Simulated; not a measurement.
# BCl+ (quartet): inputs that go wrong

3 inputs are run for BCl+ (quartet) as typed; the log has to tell whether the result can be used and what must change.

The runs use an electronic-structure code, Gaussian basis; the settings change from run to run.

7 further runs of the same task are left out: 1 that didn't finish, 6 set aside as unsound or not needed. Runs told in other sessions of the task aren't counted.

## Step 1: The geometry

The geometry is a PBE0/def2-TZVP stationary point (not a proven minimum) of the parent state, kept for this charge and spin.

2 atoms, charge 1, spin multiplicity 4.

Atoms are counted from 1 here; the program's logs count them from 0.

Bond lengths: B1–Cl2 1.596 Å.

## Step 2: Try 1

The input, in.yaml:

```yaml
crystal:
  periodic: [false, false, false]
  atoms:
    - {symbol: B, position_ang: [0.000000, 0.000000, 0.000000]}
    - {symbol: Cl, position_ang: [0.000000, 0.000000, 1.596400]}
basis:
  gaussian: {orbitals: cc-pVDZ}
total_charge: 1
magnetization: {spin_polarized: false, initial_magnetization: 3}
correlation: {method: sc_nevpt2, electrons: all, active_space: {window: {electrons: 5, orbitals: 5}, places: [1, 2]}}
```

The run is started by

```sh
$ dft run in.yaml --threads 1 --pin off --events-out ev --progress --plain --max-ram 2393MiB
```

The log of the run:

```text
Error: invalid value for `correlation.active_space`: name one of window, places and ras
```

It took 0.03 s on 1 thread of Arm Neoverse V2, shared host.

Diagnosis: The run was refused. The active space is defined twice. Cure: keep one definition.

## Step 3: Try 2

The input, in.yaml:

```yaml
crystal:
  periodic: [false, false, false]
  atoms:
    - {symbol: B, position_ang: [0.000000, 0.000000, 0.000000]}
    - {symbol: Cl, position_ang: [0.000000, 0.000000, 1.596400]}
basis:
  gaussian: {orbitals: def2-SVP, fitting: {mean_field: def2-universal-jkfit}, point_charges: [{charge: -1.00, position_ang: [3.957, -0.218, -0.731]}]}
total_charge: 1
magnetization: {spin_polarized: false, initial_magnetization: 3}
correlation: {method: sc_nevpt2, electrons: outside_noble_gas, active_space: {window: {electrons: 9, orbitals: 2}}}
scf: {lower_state_search: light}
```

The command is unchanged.

The log of the run:

```text
Functional definition: HF
  name "HF"
  cite "Fock, Z. Phys. 61, 126 (1930) doi:10.1007/BF01340294"
  parent pbe
  exchange = exact_x
  correlation = 0
203 factors; integrals over basis functions are off by at most 3.1e-2 eV
mean field evaluation 1: about -13157.2123 eV, gradient 9.0e0 eV
mean field evaluation 2: about -13158.2222 eV, gradient 2.8e0 eV
mean field evaluation 4: about -13158.3095 eV, gradient 1.5e-1 eV
mean field evaluation 8: about -13158.3098 eV, gradient 3.4e-2 eV
mean field evaluation 16: about -13158.6327 eV, gradient 6.1e-2 eV
mean field evaluation 32: about -13158.5581 eV, gradient 1.1e0 eV
mean field evaluation 64: about -13158.4548 eV, gradient 1.1e0 eV
mean field -13158.63346328 eV, -483.5708605335 hartree, gradient 2.4e-6 eV, S^2 3.750000; 13 other end points of the search recorded, 0 dependent functions left out
reference -13158.63346328 eV, -483.5708605335 hartree; 12, 9 occupied and 20, 23 virtual orbitals, 203 factors
Error: 9 electrons in 2 orbitals form no window around the highest filled level of the reference
```

Wall time 0.51 s (1 thread of Arm Neoverse V2, shared host).

What is wrong: The run stopped with an error. The active window can't be built from these electrons and orbitals. Cure: choose counts that fit the spin, the electrons and the basis.

## Step 4: Try 3

The input, in.yaml:

```yaml
crystal:
  periodic: [false, false, false]
  atoms:
    - {symbol: B, position_ang: [0.000000, 0.000000, 0.000000]}
    - {symbol: Cl, position_ang: [0.000000, 0.000000, 1.596400]}
basis:
  gaussian: {orbitals: "6-31G*"}
total_charge: 1
magnetization: {spin_polarized: false, initial_magnetization: 3}
hamiltonian: {xc: pbe0}
correlation: {method: fic_mrcisd_q, electrons: outside_noble_gas, active_space: {window: {electrons: 5, orbitals: 5}}}
```

Same command.

The log of the run:

```text
Error: invalid value for `correlation.active_space`: it starts from restricted Hartree–Fock orbitals; set hamiltonian.xc: hf without magnetization.spin_polarized
```

Wall time 0.03 s (1 thread of Arm Neoverse V2, shared host).

What is wrong: The run was refused. An active space is asked on a functional's orbitals. To mend it, start from Hartree-Fock.

## Step 5: Summary

```
try                 level                ended                                                               cause    time
  1   NEVPT2(5,5)/cc-pVDZ              refused                                   the active space is defined twice  0.03 s
  2  NEVPT2(9,2)/def2-SVP  stopped by an error  the active window can't be built from these electrons and orbitals  0.51 s
  3  MRCISD+Q(5,5)/6-31G*              refused                 an active space is asked on a functional's orbitals  0.03 s
```

2 refused, 1 stopped by an error.
